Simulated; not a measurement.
**H₂SO₄: relaxing the structure**

The task is to find a stationary geometry of H₂SO₄.

Program: an electronic-structure code, Gaussian basis. Level of theory: RKS PBE0-D4/def2-TZVP. These are calculated values, not measurements.

Levels to be run: relaxation at PBE0-D4/def2-TZVP.

1 further run of the same task is left out (set aside as unsound or not needed).

### Step 1. The system as given

SMILES `O=S(=O)(O)O`, 7 atoms, charge 0, spin multiplicity 1.

Atoms are counted from 1 here; the program's logs count them from 0.

Bond lengths: O1–S2 1.416 Å, S2–O3 1.416 Å, S2–O4 1.585 Å, S2–O5 1.585 Å, O4–H6 0.956 Å, O5–H7 0.956 Å. Angles: O1–S2–O3 121.7°, O1–S2–O4 107.7°, O1–S2–O5 108.6°, O3–S2–O4 108.4°, O3–S2–O5 107.6°, O4–S2–O5 100.8°, S2–O4–H6 106.5°, S2–O5–H7 106.2°.

The start is a GFN2-xTB geometry.

### Step 2. Optimising with PBE0-D4/def2-TZVP

The input, in.yaml:

```yaml
crystal:
  periodic: [false, false, false]
  atoms:
    - {symbol: O, position_ang: [1.120470, -0.483570, -1.130930]}
    - {symbol: S, position_ang: [0.419000, 0.048200, -0.021890]}
    - {symbol: O, position_ang: [1.085760, 0.736810, 1.020430]}
    - {symbol: O, position_ang: [-0.433470, -1.125280, 0.617520]}
    - {symbol: O, position_ang: [-0.735050, 0.992720, -0.560260]}
    - {symbol: H, position_ang: [-0.539530, -1.786570, -0.064230]}
    - {symbol: H, position_ang: [-0.917180, 1.617690, 0.139350]}
basis:
  gaussian: {orbitals: def2-TZVP}
hamiltonian: {xc: pbe0, dispersion: d4}
relax: {f_tol: 0.005, max_steps: 150}
```

On the command line:

```console
$ dft run in.yaml --threads 2 --pin off --events-out ev --progress --plain --max-ram 20480MiB --backend cuda --devices 0, --max-vram 18GiB
```

Before running them: what should the planned runs give, taken together? Wanted: point group; shift from the start; total energy; dispersion term; dipole moment.

As calculated:

| quantity | value |
| --- | --- |
| point group | C2 |
| steps | 9 |
| shift from the start (rms) | 0.058 Å |
| total energy | -19047.7777 eV |
| dispersion term | -121 meV |
| dipole moment | 3.24 D |

The atoms moved 0.06 Å (rms) from the start; the bond that changed most is O5–H7, from 0.956 to 0.967 Å. No vibrations were run, so it is not proven to be a minimum. The largest Mulliken charge, +0.83 e, sits on S2.

**Sources of the measured values.**

NIST CCCBDB Release 22 (SRD 101), experimental dipoles reports, for the gas of H2O4S: dipole moment 2.725 D.

Of two timed runs behind this (inputs of 7 atoms), the shorter needed 2.5 s of wall time and the longer 12 s, on 2 threads of AMD EPYC 7R13, plus one NVIDIA H100 GPU for one of the runs. Of these: PBE0-D4/def2-TZVP relaxation, 12 s on one NVIDIA H100 GPU, with 2 threads. The hosts and some GPUs were shared, and the program was a development build.
